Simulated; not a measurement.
### Question
Nb3Sn (A15 (Cr3Si type), Pm-3n) is relaxed with PBE in a plane-wave PAW code. What lattice parameters of the conventional cell result?

### Answer
a = 5.319 Å.

Measured, for comparison: a (Å) 5.289 [temperature not stated; as given in arXiv:2406.00817] against 5.319. The calculation is for a static lattice.

The cell was relaxed with PBE under the symmetry of its start. No spin polarisation was allowed. Scalar-relativistic: spin–orbit coupling is off unless named, which matters more the heavier the elements.

Potentials: the later of the program's two PAW sets.
